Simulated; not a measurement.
# SiN2H+ (triplet): correlated methods under varied settings, part 2 of 2

Gaussian basis; the settings change from run to run. The steps go on from the part before.

## Step 8: CASSCF(8,7)/6-31G

File in.yaml:

```yaml
crystal:
  periodic: [false, false, false]
  atoms:
    - {symbol: N, position_ang: [0.000005, -0.302572, 0.908543]}
    - {symbol: N, position_ang: [-0.000014, -0.160541, -0.334175]}
    - {symbol: Si, position_ang: [0.000002, -0.160128, -1.936811]}
    - {symbol: H, position_ang: [0.000007, 0.623240, 1.362442]}
basis:
  gaussian: {orbitals: 6-31G}
total_charge: 1
magnetization: {spin_polarized: false, initial_magnetization: 2}
correlation: {active_space: {window: {electrons: 8, orbitals: 7}}}
output: {forces: true}
```

On the command line:

```
dft run in.yaml --threads 1 --pin off --events-out ev --progress --plain --max-ram 2393MiB
```

The program printed:

```text
Functional definition: HF
  name "HF"
  cite "Fock, Z. Phys. 61, 126 (1930) doi:10.1007/BF01340294"
  parent pbe
  exchange = exact_x
  correlation = 0
441 factors; integrals over basis functions are off by at most 2.5e-4 eV
mean field evaluation 1: about -10814.4955 eV, gradient 5.3e1 eV
mean field evaluation 2: about -10814.5072 eV, gradient 5.3e1 eV
mean field evaluation 4: about -10826.4740 eV, gradient 1.8e1 eV
mean field evaluation 8: about -10828.3489 eV, gradient 9.9e-1 eV
mean field evaluation 16: about -10828.3621 eV, gradient 1.9e-6 eV
mean field evaluation 32: about -10825.7970 eV, gradient 4.6e-4 eV
mean field evaluation 64: about -10824.1517 eV, gradient 1.1e1 eV
mean field -10828.36205339 eV, -397.9349657347 hartree, gradient 1.9e-6 eV, S^2 2.000000; 6 other end points of the search recorded, 0 dependent functions left out
reference -10828.36205339 eV, -397.9349657347 hartree; 15, 13 occupied and 18, 20 virtual orbitals, 441 factors
state -10830.48932326 eV, -398.0131414605 hartree
2 active orbitals were swapped for others, from the solution at -10830.20228763 eV, -398.0025930957 hartree to that at -10830.48932326 eV, -398.0131414605 hartree; typed "places" are swapped only where nearly empty or full, and so, without "given_window_search", are "orbital_numbers", "shells" and a window whose orbitals a file names under [Active]
the calculation of the forces begins
Total energy: -10830.48932326 eV, -398.0131414605 hartree
Atom 0 at     0.000005    -0.302572     0.908543 Å, force    -0.000069     2.417929    -1.189556 eV/Å
Atom 1 at    -0.000014    -0.160541    -0.334175 Å, force     0.000048    -1.267586     4.374610 eV/Å
Atom 2 at     0.000002    -0.160128    -1.936811 Å, force     0.000005    -0.055571    -4.549442 eV/Å
Atom 3 at     0.000007     0.623240     1.362442 Å, force     0.000016    -1.094772     1.364388 eV/Å
Dipole moment:     0.000009     0.294998     0.045732 e Å
```

Wall time 7 s (1 thread of Arm Neoverse V2, shared host).

From the report: 1,225 determinants; active occupations 1.98, 1.97, 1.94, 1.03, 1.01, 0.05, 0.03.

## Step 9: HF (UHF)/cc-pVDZ

File in.yaml:

```yaml
crystal:
  periodic: [false, false, false]
  atoms:
    - {symbol: N, position_ang: [0.000005, -0.302572, 0.908543]}
    - {symbol: N, position_ang: [-0.000014, -0.160541, -0.334175]}
    - {symbol: Si, position_ang: [0.000002, -0.160128, -1.936811]}
    - {symbol: H, position_ang: [0.000007, 0.623240, 1.362442]}
basis:
  gaussian: {orbitals: cc-pVDZ, point_charges: [{charge: -1.00, position_ang: [4.580, -0.258, -0.016]}]}
total_charge: 1
magnetization: {spin_polarized: true, initial_magnetization: 2}
hamiltonian: {xc: hf}
scf: {lower_state_search: light}
output: {orbitals: {seedname: orbitals}}
```

The command is unchanged.

The program printed:

```text
Functional definition: HF
  name "HF"
  cite "Fock, Z. Phys. 61, 126 (1930) doi:10.1007/BF01340294"
  parent pbe
  exchange = exact_x
  correlation = 0
501 factors; integrals over basis functions are off by at most 1.5e-3 eV
mean field evaluation 1: about -10829.5442 eV, gradient 2.8e1 eV
mean field evaluation 2: about -10829.6840 eV, gradient 2.8e1 eV
mean field evaluation 4: about -10834.2311 eV, gradient 3.0e0 eV
mean field evaluation 8: about -10834.4231 eV, gradient 5.0e-1 eV
mean field evaluation 16: about -10834.4339 eV, gradient 1.3e-4 eV
mean field evaluation 32: about -10829.8132 eV, gradient 7.7e0 eV
mean field evaluation 64: about -10834.4329 eV, gradient 9.3e-2 eV
mean field -10834.43389914 eV, -398.1581019504 hartree, gradient 2.0e-5 eV, S^2 2.044971; 1 other end points of the search recorded, 0 dependent functions left out
reference -10834.43389914 eV, -398.1581019504 hartree; 15, 13 occupied and 36, 38 virtual orbitals, 501 factors
Total energy: -10834.43389914 eV, -398.1581019504 hartree
```

Run time: 0.84 s. Hardware: 1 thread of Arm Neoverse V2, shared host.

From the report: ⟨S²⟩ of the determinant 2.045 (pure triplet: 2.00).

## Step 10: MP2 on UHF/cc-pVDZ

File in.yaml:

```yaml
crystal:
  periodic: [false, false, false]
  atoms:
    - {symbol: N, position_ang: [0.000005, -0.302572, 0.908543]}
    - {symbol: N, position_ang: [-0.000014, -0.160541, -0.334175]}
    - {symbol: Si, position_ang: [0.000002, -0.160128, -1.936811]}
    - {symbol: H, position_ang: [0.000007, 0.623240, 1.362442]}
basis:
  gaussian: {orbitals: cc-pVDZ}
total_charge: 1
magnetization: {spin_polarized: true, initial_magnetization: 2}
correlation: {method: mp2, electrons: outside_noble_gas}
output: {forces: true}
```

Launched as before.

The program printed:

```text
Functional definition: HF
  name "HF"
  cite "Fock, Z. Phys. 61, 126 (1930) doi:10.1007/BF01340294"
  parent pbe
  exchange = exact_x
  correlation = 0
501 factors; integrals over basis functions are off by at most 1.5e-3 eV
mean field evaluation 1: about -10823.1927 eV, gradient 3.5e1 eV
mean field evaluation 2: about -10823.3363 eV, gradient 3.5e1 eV
mean field evaluation 4: about -10830.9966 eV, gradient 4.2e0 eV
mean field evaluation 8: about -10831.4788 eV, gradient 4.9e-1 eV
mean field evaluation 16: about -10831.4931 eV, gradient 5.9e-4 eV
mean field evaluation 32: about -10823.8982 eV, gradient 2.3e1 eV
mean field evaluation 64: about -10831.4901 eV, gradient 1.4e-1 eV
mean field -10831.49305341 eV, -398.0500278633 hartree, gradient 2.0e-6 eV, S^2 2.043692; 3 other end points of the search recorded, 0 dependent functions left out
7 core orbitals not correlated: weight in the atoms' cores, before any rotation towards them, 1.000 or more for the frozen orbitals, at most 0.000 for the correlated occupied ones
reference -10831.49305341 eV, -398.0500278633 hartree; 8, 6 occupied and 36, 38 virtual orbitals, 501 factors
second order -9.63698681 eV of doubles, -0.00000000 eV of singles
the calculation of the forces begins
Total energy: -10841.13004023 eV, -398.4041805965 hartree
Atom 0 at     0.000005    -0.302572     0.908543 Å, force    -0.000081     1.427530    -3.287725 eV/Å
Atom 1 at    -0.000014    -0.160541    -0.334175 Å, force     0.000059    -1.296701     4.889575 eV/Å
Atom 2 at     0.000002    -0.160128    -1.936811 Å, force     0.000005    -0.056542    -3.225986 eV/Å
Atom 3 at     0.000007     0.623240     1.362442 Å, force     0.000017    -0.074288     1.624137 eV/Å
Dipole moment:     0.000008     0.231314     0.020377 e Å
```

It took 1.3 s on 1 thread of Arm Neoverse V2, shared host.

From the report: ⟨S²⟩ of the determinant 2.044 (pure triplet: 2.00).

## Step 11: All runs side by side

Where basis and cores are those of an earlier UCCSDT(Q)/cc-pVDZ run (-10842.4510 eV), and the records show the same count of frozen orbitals and kind of state, the miss against it is given; a blank cell means that this couldn't be shown.

```csv
level,correlated,functions,energy (eV),from UCCSDT(Q) (meV),time
CCSDT(Q) on ROHF/STO-3G,all,20,-10709.3394,,11 s
"NEVPT4(SD)(2,6)/6-31G (relativity set)",outside noble gas,33,-10851.6372,,3.1 s
CCSD(T) on UHF/6-31G,valence,33,-10835.7798,,1.9 s
HF (UHF)/cc-pVDZ (beside a point charge),,51,-10828.1897,,1.4 s
CCSD on ROHF/cc-pVDZ (relativity set),valence,51,-10858.2003,,10 s
MP2 on UHF/6-31G*,all,51,-10840.8637,,0.78 s
"CASSCF(8,7)/6-31G",,33,-10830.4893,,7 s
HF (UHF)/cc-pVDZ (beside a point charge),,51,-10834.4339,,0.84 s
MP2 on UHF/cc-pVDZ,outside noble gas,51,-10841.1300,1321.0,1.3 s
```

## Step 12: Summary of results

This closing draws on all 2 parts.

```
quantity                          value
    runs                              9
quickest      MP2 on UHF/6-31G*, 0.78 s
 slowest  CCSDT(Q) on ROHF/STO-3G, 11 s
```

**Reading.** Total energies in different bases, with other cores or another treatment of relativity can't be set against each other. CCSDT(Q) on ROHF/STO-3G took 13 times as long as MP2 on UHF/6-31G*; the jobs differ in more than the method.
